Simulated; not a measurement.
In r²SCAN in a plane-wave PAW code, SnO2 in the rutile structure (P4_2/mnm) relaxes to a = 4.760 Å, c = 3.201 Å. Sn has 6 nearest neighbours from 2.06 Å (octahedral); O has 3 nearest neighbours from 2.06 Å (trigonal planar). Against the elements it lies at -1.84 eV/atom, with no fitted shifts.

It is gapped at this level: 1.77 eV (direct). The valence maximum lies at Γ and the conduction minimum at Γ. The screened hybrid HSE06 puts the gap at 2.84 eV. Gap from r²SCAN with spin–orbit coupling: 1.77 eV. The electron mass is 0.19, 0.23, 0.23 mₑ (principal values). The hole mass is 1.3, 1.3, 1.7 mₑ (principal values).

The bulk modulus is 201 GPa. Bader charges are Sn +2.62, O -1.31 e.

Measured, for comparison: a (Å) 4.737 [room temperature; as given in Zenji Hiroi, Progress in Solid State Chemistry (2015), arXiv:1503.02262] against 4.760; c (Å) 3.186 [room temperature; as given in Zenji Hiroi, Progress in Solid State Chemistry (2015), arXiv:1503.02262] against 3.201. The calculation is for a static lattice.

The r²SCAN relaxation kept the symmetry of its start. The references are the lowest solids computed at this level, not always the standard phases (solids in place of the gases). Scalar-relativistic: spin–orbit coupling is off unless named, which matters more the heavier the elements.

Potentials: the later of the program's two PAW sets.
